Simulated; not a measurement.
# C2H (doublet): from Hartree-Fock to the top rungs at distance C1–H3 = 1.468 Å, 6-31G

How much of the correlation energy of C2H (doublet) does each wave-function method recover here?

Computed with an electronic-structure code, Gaussian basis. Level: 6-31G, core rule «outside noble gas», up to 2 orbitals frozen.

To be run: UHF; CCSD(T) on ROHF; CCSD(T) on UHF; BCCD(T) on ROHF; CISD; CCSDT(Q) on ROHF; CCSDT(Q) on UHF; CCSDTQ on ROHF; CASSCF and MRCISD+Q, 3 electrons in 3 orbitals; CASSCF and NEVPT2, 3 electrons in 3 orbitals; CASSCF and MRCISD+Q, 9 electrons in 9 orbitals; CASSCF and MRCISD+Q(relaxed), 9 electrons in 9 orbitals; CASSCF and NEVPT2, 9 electrons in 9 orbitals; Full CI.

22 further runs of the same task are left out: 1 for a mislabelled method, 18 that didn't finish, 3 set aside as unsound or not needed.

**1. The geometry**

The geometry derives from a PBE0/def2-TZVP stationary point (not a proven minimum). One bond is set to the value named and the two fragments are kept rigid.

3 atoms, charge 0, spin multiplicity 2.

Atoms are counted from 1 here; the program's logs count them from 0.

Bond lengths: C1–C2 1.200 Å.

Coordinates:

```xyz
3
C2H
C     0.0000    0.0000    0.0893
C     0.0000    0.0000    1.2895
H     0.0000    0.0000   -1.3787
```

In the tables R marks a restricted open-shell determinant and U an unrestricted one; 'pair' is the active space of 3 electrons in 3 orbitals; 'valence' is the active space of 9 electrons in 9 orbitals; energies count from the table's Hartree-Fock row.

**2. UHF**

in.yaml reads:

```yaml
crystal:
  periodic: [false, false, false]
  atoms:
    - {symbol: C, position_ang: [0.000000, 0.000000, 0.089261]}
    - {symbol: C, position_ang: [0.000000, 0.000000, 1.289477]}
    - {symbol: H, position_ang: [0.000000, 0.000000, -1.378739]}
basis:
  gaussian: {orbitals: 6-31G}
magnetization: {spin_polarized: true, initial_magnetization: 1}
hamiltonian: {xc: hf}
output: {orbitals: {seedname: orbitals}}
```

The run is started by

```console
$ dft run in.yaml --threads 1 --pin off --events-out ev --progress --plain --max-ram 2393MiB
```

Output:

```text
Functional definition: HF
  name "HF"
  cite "Fock, Z. Phys. 61, 126 (1930) doi:10.1007/BF01340294"
  parent pbe
  exchange = exact_x
  correlation = 0
286 factors; integrals over basis functions are off by at most 2.2e-4 eV
mean field evaluation 1: about -2067.2917 eV, gradient 1.0e1 eV
mean field evaluation 2: about -2067.3015 eV, gradient 1.0e1 eV
mean field evaluation 4: about -2069.0752 eV, gradient 2.6e0 eV
mean field evaluation 8: about -2069.5653 eV, gradient 1.0e0 eV
mean field evaluation 16: about -2069.6754 eV, gradient 9.4e-5 eV
mean field evaluation 32: about -2067.3983 eV, gradient 5.5e0 eV
mean field evaluation 64: about -2068.7160 eV, gradient 3.1e-2 eV
mean field -2069.67538031 eV, -76.0591673499 hartree, gradient 1.0e-5 eV, S^2 1.337194; 5 other end points of the search recorded, 0 dependent functions left out
reference -2069.67538031 eV, -76.0591673499 hartree; 7, 6 occupied and 13, 14 virtual orbitals, 286 factors
Total energy: -2069.67538031 eV, -76.0591673499 hartree
```

It took 0.15 s on 1 thread of Arm Neoverse V2, shared host.

From the report: ⟨S²⟩ of the determinant 1.337 (pure doublet: 0.75). The determinant is far from a pure spin state, so its energy mixes those of several spin states (harmless only where they are near-degenerate, as at dissociation).

**3. CCSD(T) on ROHF**

Edit in.yaml of step 2 so:

```diff
@@ -8,4 +8,3 @@
   gaussian: {orbitals: 6-31G}
-magnetization: {spin_polarized: true, initial_magnetization: 1}
-hamiltonian: {xc: hf}
-output: {orbitals: {seedname: orbitals}}
+magnetization: {spin_polarized: false, initial_magnetization: 1}
+correlation: {method: ccsd_t, electrons: outside_noble_gas}
```

The command is unchanged.

Output, cut to the lines that bear on the results:

```text
Functional definition: HF
  name "HF"
  cite "Fock, Z. Phys. 61, 126 (1930) doi:10.1007/BF01340294"
  parent pbe
[...]
286 factors; integrals over basis functions are off by at most 2.2e-4 eV
[...]
mean field -2069.04375351 eV, -76.0359554932 hartree, gradient 1.1e-6 eV, S^2 0.750000; 6 other end points of the search recorded, 0 dependent functions left out
[...]
determinant -2069.04375351 eV, -76.0359554932 hartree, with singles and doubles -2074.51334729 eV, -76.2369593574 hartree
determinant -2068.64081332 eV, -76.0211477144 hartree, with singles and doubles -2073.23191657 eV, -76.1898676470 hartree
unrestricted determinant -2069.67538031 eV, -76.0591673499 hartree, S^2 1.3372
2 core orbitals not correlated: weight in the atoms' cores, before any rotation towards them, 1.000 or more for the frozen orbitals, at most 0.000 for the correlated occupied ones
reference -2069.04375351 eV, -76.0359554932 hartree; 5, 4 occupied and 13, 14 virtual orbitals, 286 factors
second order -4.79758650 eV of doubles, -0.05004499 eV of singles
cycle   1  -5.46970699 eV  change   -1.1e-4 eV  update   2.6e-3
[...]
cycle   8  -5.47432641 eV  change   -4.1e-6 eV  update   4.5e-6
perturbative correction -0.18517321 eV, -0.0068049900 hartree
Total energy: -2074.70325313 eV, -76.2439382681 hartree
```

Run time: 0.54 s. Hardware: 1 thread of Arm Neoverse V2, shared host.

From the report: correlation -5.6595 eV; T1 0.033; largest double amplitude 0.12.

**4. CCSD(T) on UHF**

Edit in.yaml of step 3 so:

```diff
@@ -8,3 +8,3 @@
   gaussian: {orbitals: 6-31G}
-magnetization: {spin_polarized: false, initial_magnetization: 1}
+magnetization: {spin_polarized: true, initial_magnetization: 1}
 correlation: {method: ccsd_t, electrons: outside_noble_gas}
```

Same command.

Output, cut to the lines that bear on the results:

```text
Functional definition: HF
  name "HF"
  cite "Fock, Z. Phys. 61, 126 (1930) doi:10.1007/BF01340294"
  parent pbe
[...]
286 factors; integrals over basis functions are off by at most 2.2e-4 eV
[...]
mean field -2069.67538031 eV, -76.0591673499 hartree, gradient 7.9e-7 eV, S^2 1.337194; 11 other end points of the search recorded, 0 dependent functions left out
determinant -2069.67538031 eV, -76.0591673499 hartree, with singles and doubles -2074.48109846 eV, -76.2357742346 hartree
determinant -2068.77859916 eV, -76.0262112508 hartree, with singles and doubles -2073.59915641 eV, -76.2033634622 hartree
determinant -2068.77619254 eV, -76.0261228088 hartree, with singles and doubles -2073.94567130 eV, -76.2160976495 hartree
determinant -2068.71597171 eV, -76.0239097344 hartree, with singles and doubles -2073.23336651 eV, -76.1899209311 hartree
determinant -2069.67538031 eV, -76.0591673499 hartree, with singles and doubles -2074.49807280 eV, -76.2363980300 hartree
determinant -2068.77619254 eV, -76.0261228088 hartree, with singles and doubles -2074.49287933 eV, -76.2362071737 hartree
2 core orbitals not correlated: weight in the atoms' cores, before any rotation towards them, 1.000 or more for the frozen orbitals, at most 0.000 for the correlated occupied ones
reference -2069.67538031 eV, -76.0591673499 hartree; 5, 4 occupied and 13, 14 virtual orbitals, 286 factors
second order -3.54004293 eV of doubles, -0.00000000 eV of singles
cycle   1  -4.82269241 eV  change    7.7e-8 eV  update   2.4e-6
perturbative correction -0.16336736 eV, -0.0060036397 hartree
Total energy: -2074.66144008 eV, -76.2424016669 hartree
```

Run time: 0.75 s. Hardware: 1 thread of Arm Neoverse V2, shared host.

From the report: ⟨S²⟩ of the determinant 1.337 (pure doublet: 0.75); correlation -4.9861 eV; T1 0.076; largest double amplitude 0.12. The determinant is far from a pure spin state, so its energy mixes those of several spin states (harmless only where they are near-degenerate, as at dissociation).

**5. BCCD(T) on ROHF**

Edit in.yaml of step 4 so:

```diff
@@ -8,3 +8,3 @@
   gaussian: {orbitals: 6-31G}
-magnetization: {spin_polarized: true, initial_magnetization: 1}
-correlation: {method: ccsd_t, electrons: outside_noble_gas}
+magnetization: {spin_polarized: false, initial_magnetization: 1}
+correlation: {method: bccd_t, electrons: outside_noble_gas}
```

Launched as before.

Output, cut to the lines that bear on the results:

```text
Functional definition: HF
  name "HF"
  cite "Fock, Z. Phys. 61, 126 (1930) doi:10.1007/BF01340294"
  parent pbe
[...]
286 factors; integrals over basis functions are off by at most 2.2e-4 eV
[...]
mean field -2069.04375351 eV, -76.0359554932 hartree, gradient 1.1e-6 eV, S^2 0.750000; 6 other end points of the search recorded, 0 dependent functions left out
[...]
determinant -2069.04375351 eV, -76.0359554932 hartree, with singles and doubles -2074.51334729 eV, -76.2369593574 hartree
determinant -2068.64081332 eV, -76.0211477144 hartree, with singles and doubles -2073.23191657 eV, -76.1898676470 hartree
unrestricted determinant -2069.67538031 eV, -76.0591673499 hartree, S^2 1.3372
2 core orbitals not correlated: weight in the atoms' cores, before any rotation towards them, 1.000 or more for the frozen orbitals, at most 0.000 for the correlated occupied ones
reference -2069.04375351 eV, -76.0359554932 hartree; 5, 4 occupied and 13, 14 virtual orbitals, 286 factors
second order -4.79758650 eV of doubles, -0.05004499 eV of singles
cycle   1  -5.45521280 eV  change    1.4e-2 eV  update   9.7e-3
[...]
cycle  12  -5.45873513 eV  change    4.7e-6 eV  update   4.3e-6
perturbative correction -0.19626456 eV, -0.0072125897 hartree
Total energy: -2074.69875321 eV, -76.2437728990 hartree
```

Run time: 0.66 s. Hardware: 1 thread of Arm Neoverse V2, shared host.

From the report: correlation -5.6550 eV; largest double amplitude 0.12.

**6. CISD**

Edit in.yaml of step 5 so:

```diff
@@ -9,2 +9,2 @@
 magnetization: {spin_polarized: false, initial_magnetization: 1}
-correlation: {method: bccd_t, electrons: outside_noble_gas}
+correlation: {active_space: {ras: {orbitals: [4, 1, 13], electrons: 9, max_holes: 2, max_particles: 2}, fixed_orbitals: true}}
```

The command is unchanged.

Output:

```text
Functional definition: HF
  name "HF"
  cite "Fock, Z. Phys. 61, 126 (1930) doi:10.1007/BF01340294"
  parent pbe
  exchange = exact_x
  correlation = 0
286 factors; integrals over basis functions are off by at most 2.2e-4 eV
mean field evaluation 1: about -2067.2346 eV, gradient 1.2e1 eV
mean field evaluation 2: about -2067.2442 eV, gradient 1.2e1 eV
mean field evaluation 4: about -2068.9973 eV, gradient 3.4e0 eV
mean field evaluation 8: about -2069.0437 eV, gradient 5.3e-2 eV
mean field evaluation 16: about -2068.6408 eV, gradient 5.8e-2 eV
mean field -2069.04375351 eV, -76.0359554932 hartree, gradient 1.1e-6 eV, S^2 0.750000; 6 other end points of the search recorded, 0 dependent functions left out
reference -2069.04375351 eV, -76.0359554932 hartree; 7, 6 occupied and 13, 14 virtual orbitals, 286 factors
state -2074.03442076 eV, -76.2193591320 hartree
Total energy: -2074.03442076 eV, -76.2193591320 hartree
```

Wall time 0.45 s (1 thread of Arm Neoverse V2, shared host).

From the report: 2,084 determinants.

**7. CCSDT(Q) on ROHF**

Edit in.yaml of step 6 so:

```diff
@@ -9,2 +9,2 @@
 magnetization: {spin_polarized: false, initial_magnetization: 1}
-correlation: {active_space: {ras: {orbitals: [4, 1, 13], electrons: 9, max_holes: 2, max_particles: 2}, fixed_orbitals: true}}
+correlation: {method: ccsdt_q, electrons: outside_noble_gas}
```

Launched as before.

Output, cut to the lines that bear on the results:

```text
Functional definition: HF
  name "HF"
  cite "Fock, Z. Phys. 61, 126 (1930) doi:10.1007/BF01340294"
  parent pbe
[...]
446 factors; integrals over basis functions are off by at most 1.5e-7 eV
[...]
mean field -2069.04395077 eV, -76.0359627426 hartree, gradient 1.1e-6 eV, S^2 0.750000; 6 other end points of the search recorded, 0 dependent functions left out
[...]
determinant -2069.04395077 eV, -76.0359627426 hartree, with singles and doubles -2074.51350738 eV, -76.2369652405 hartree
determinant -2068.64097890 eV, -76.0211537992 hartree, with singles and doubles -2073.23206435 eV, -76.1898730776 hartree
unrestricted determinant -2069.67555133 eV, -76.0591736348 hartree, S^2 1.3372
2 core orbitals not correlated: weight in the atoms' cores, before any rotation towards them, 1.000 or more for the frozen orbitals, at most 0.000 for the correlated occupied ones
reference -2069.04395077 eV, -76.0359627426 hartree; 5, 4 occupied and 13, 14 virtual orbitals, 446 factors
second order -4.79761177 eV of doubles, -0.05004540 eV of singles
cycle   1  -4.95283001 eV  change   -1.0e-1 eV  update   9.3e-2
[...]
cycle  20  -5.66812909 eV  change   -1.5e-7 eV  update   2.9e-7
perturbative correction -0.02842043 eV, -0.0010444316 hartree
Total energy: -2074.74050030 eV, -76.2453070764 hartree
```

Wall time 3.2 s (1 thread of Arm Neoverse V2, shared host).

From the report: correlation -5.6965 eV; T1 0.031; largest double amplitude 0.12.

**8. CCSDT(Q) on UHF**

Edit in.yaml of step 7 so:

```diff
@@ -8,3 +8,3 @@
   gaussian: {orbitals: 6-31G}
-magnetization: {spin_polarized: false, initial_magnetization: 1}
+magnetization: {spin_polarized: true, initial_magnetization: 1}
 correlation: {method: ccsdt_q, electrons: outside_noble_gas}
```

The command is unchanged.

Output, cut to the lines that bear on the results:

```text
Functional definition: HF
  name "HF"
  cite "Fock, Z. Phys. 61, 126 (1930) doi:10.1007/BF01340294"
  parent pbe
[...]
446 factors; integrals over basis functions are off by at most 1.5e-7 eV
[...]
mean field -2069.67555133 eV, -76.0591736348 hartree, gradient 7.9e-7 eV, S^2 1.337170; 11 other end points of the search recorded, 0 dependent functions left out
determinant -2069.67555133 eV, -76.0591736348 hartree, with singles and doubles -2074.48126332 eV, -76.2357802933 hartree
determinant -2068.77877311 eV, -76.0262176430 hartree, with singles and doubles -2073.59944806 eV, -76.2033741799 hartree
determinant -2068.77637271 eV, -76.0261294300 hartree, with singles and doubles -2073.94569088 eV, -76.2160983690 hartree
determinant -2068.71613551 eV, -76.0239157539 hartree, with singles and doubles -2073.23351443 eV, -76.1899263671 hartree
determinant -2069.67555133 eV, -76.0591736348 hartree, with singles and doubles -2074.49823751 eV, -76.2364040830 hartree
determinant -2068.77637271 eV, -76.0261294300 hartree, with singles and doubles -2074.49302855 eV, -76.2362126573 hartree
2 core orbitals not correlated: weight in the atoms' cores, before any rotation towards them, 1.000 or more for the frozen orbitals, at most 0.000 for the correlated occupied ones
reference -2069.67555133 eV, -76.0591736348 hartree; 5, 4 occupied and 13, 14 virtual orbitals, 446 factors
second order -3.54010192 eV of doubles, -0.00000000 eV of singles
cycle   1  -3.85279965 eV  change   -3.1e-1 eV  update   1.0e-1
[...]
cycle  23  -5.03176809 eV  change    5.5e-7 eV  update   1.3e-7
perturbative correction -0.02556032 eV, -0.0009393245 hartree
Total energy: -2074.73287974 eV, -76.2450270259 hartree
```

Wall time 3.2 s (1 thread of Arm Neoverse V2, shared host).

From the report: ⟨S²⟩ of the determinant 1.337 (pure doublet: 0.75); correlation -5.0573 eV; T1 0.079; largest double amplitude 0.13. The determinant is far from a pure spin state, so its energy mixes those of several spin states (harmless only where they are near-degenerate, as at dissociation).

**9. CCSDTQ on ROHF**

Edit in.yaml of step 8 so:

```diff
@@ -8,3 +8,3 @@
   gaussian: {orbitals: 6-31G}
-magnetization: {spin_polarized: true, initial_magnetization: 1}
-correlation: {method: ccsdt_q, electrons: outside_noble_gas}
+magnetization: {spin_polarized: false, initial_magnetization: 1}
+correlation: {method: ccsdtq, electrons: outside_noble_gas}
```

The command is unchanged.

Output, cut to the lines that bear on the results:

```text
Functional definition: HF
  name "HF"
  cite "Fock, Z. Phys. 61, 126 (1930) doi:10.1007/BF01340294"
  parent pbe
[...]
446 factors; integrals over basis functions are off by at most 1.5e-7 eV
[...]
mean field -2069.04395077 eV, -76.0359627426 hartree, gradient 1.1e-6 eV, S^2 0.750000; 6 other end points of the search recorded, 0 dependent functions left out
[...]
determinant -2069.04395077 eV, -76.0359627426 hartree, with singles and doubles -2074.51350738 eV, -76.2369652405 hartree
determinant -2068.64097890 eV, -76.0211537992 hartree, with singles and doubles -2073.23206435 eV, -76.1898730776 hartree
unrestricted determinant -2069.67555133 eV, -76.0591736348 hartree, S^2 1.3372
2 core orbitals not correlated: weight in the atoms' cores, before any rotation towards them, 1.000 or more for the frozen orbitals, at most 0.000 for the correlated occupied ones
reference -2069.04395077 eV, -76.0359627426 hartree; 5, 4 occupied and 13, 14 virtual orbitals, 446 factors
second order -4.79761177 eV of doubles, -0.05004540 eV of singles
cycle   1  -4.95283001 eV  change   -1.0e-1 eV  update   9.4e-2
[...]
cycle  20  -5.69239442 eV  change    3.3e-7 eV  update   4.6e-7
Total energy: -2074.73634520 eV, -76.2451543792 hartree
```

Wall time 30 s (1 thread of Arm Neoverse V2, shared host); peak memory 0.32 GiB.

From the report: correlation -5.6924 eV; T1 0.031; largest double amplitude 0.12.

**10. CASSCF and MRCISD+Q, 3 electrons in 3 orbitals**

Edit in.yaml of step 9 so:

```diff
@@ -9,2 +9,2 @@
 magnetization: {spin_polarized: false, initial_magnetization: 1}
-correlation: {method: ccsdtq, electrons: outside_noble_gas}
+correlation: {method: fic_mrcisd_q, electrons: outside_noble_gas, active_space: {window: {electrons: 3, orbitals: 3}}}
```

The command is unchanged.

Output, cut to the lines that bear on the results:

```text
Functional definition: HF
  name "HF"
  cite "Fock, Z. Phys. 61, 126 (1930) doi:10.1007/BF01340294"
  parent pbe
[...]
286 factors; integrals over basis functions are off by at most 2.2e-4 eV
[...]
mean field -2069.04375351 eV, -76.0359554932 hartree, gradient 1.1e-6 eV, S^2 0.750000; 6 other end points of the search recorded, 0 dependent functions left out
reference -2069.04375351 eV, -76.0359554932 hartree; 7, 6 occupied and 13, 14 virtual orbitals, 286 factors
state -2069.91501832 eV, -76.0679738846 hartree
contracted CI cycle   1: correlation 0.00000000 eV, 0.0000000000 hartree, residual 1.56e1 eV
contracted CI cycle   2: correlation -3.97118730 eV, -0.1459384414 hartree, residual 3.54e0 eV
contracted CI cycle   3: correlation -4.26399376 eV, -0.1566988805 hartree, residual 1.27e0 eV
contracted CI cycle   4: correlation -4.30143567 eV, -0.1580748452 hartree, residual 3.95e-1 eV
[...]
contracted CI cycle   4: correlation -3.61877656 eV, -0.1329875857 hartree, residual 3.59e-1 eV
contracted CI cycle   5: correlation -3.62255632 eV, -0.1331264895 hartree, residual 2.00e-1 eV
contracted CI cycle   6: correlation -3.62368104 eV, -0.1331678220 hartree, residual 9.19e-2 eV
contracted CI cycle   7: correlation -3.62391795 eV, -0.1331765283 hartree, residual 3.99e-2 eV
contracted CI cycle   8: correlation -3.62395336 eV, -0.1331778297 hartree, residual 1.71e-2 eV
contracted CI cycle   9: correlation -3.62395941 eV, -0.1331780517 hartree, residual 6.70e-3 eV
contracted CI cycle  10: correlation -3.62396048 eV, -0.1331780911 hartree, residual 2.42e-3 eV
contracted CI cycle  11: correlation -3.62396061 eV, -0.1331780960 hartree, residual 8.78e-4 eV
state -2069.44933573 eV, -76.0508603651 hartree; corrected -2073.37330825 eV, -76.1950636951 hartree
state -2069.91501832 eV, -76.0679738846 hartree; corrected -2074.68956914 eV, -76.2434353909 hartree
Total energy: -2074.68956914 eV, -76.2434353909 hartree
```

Run time: 0.69 s. Hardware: 1 thread of Arm Neoverse V2, shared host.

From the report: 5 determinants; active occupations 1.91, 1.00, 0.09.

**11. CASSCF and NEVPT2, 3 electrons in 3 orbitals**

Edit in.yaml of step 10 so:

```diff
@@ -9,2 +9,2 @@
 magnetization: {spin_polarized: false, initial_magnetization: 1}
-correlation: {method: fic_mrcisd_q, electrons: outside_noble_gas, active_space: {window: {electrons: 3, orbitals: 3}}}
+correlation: {method: sc_nevpt2, electrons: outside_noble_gas, active_space: {window: {electrons: 3, orbitals: 3}}}
```

Launched as before.

Output, cut to the lines that bear on the results:

```text
Functional definition: HF
  name "HF"
  cite "Fock, Z. Phys. 61, 126 (1930) doi:10.1007/BF01340294"
  parent pbe
[...]
286 factors; integrals over basis functions are off by at most 2.2e-4 eV
[...]
mean field -2069.04375351 eV, -76.0359554932 hartree, gradient 1.1e-6 eV, S^2 0.750000; 6 other end points of the search recorded, 0 dependent functions left out
reference -2069.04375351 eV, -76.0359554932 hartree; 7, 6 occupied and 13, 14 virtual orbitals, 286 factors
state -2069.91501832 eV, -76.0679738846 hartree
state -2069.91501832 eV, -76.0679738846 hartree; corrected -2073.97577970 eV, -76.2172041127 hartree
state -2069.44933573 eV, -76.0508603651 hartree
state -2069.44933573 eV, -76.0508603651 hartree; corrected -2072.72685540 eV, -76.1713069912 hartree
state -2069.91501832 eV, -76.0679738846 hartree; corrected -2073.97577970 eV, -76.2172041127 hartree
Total energy: -2073.97577970 eV, -76.2172041127 hartree
```

Run time: 0.27 s. Hardware: 1 thread of Arm Neoverse V2, shared host.

From the report: 5 determinants; active occupations 1.91, 1.00, 0.09.

(Part 1 of 2 ends here.)
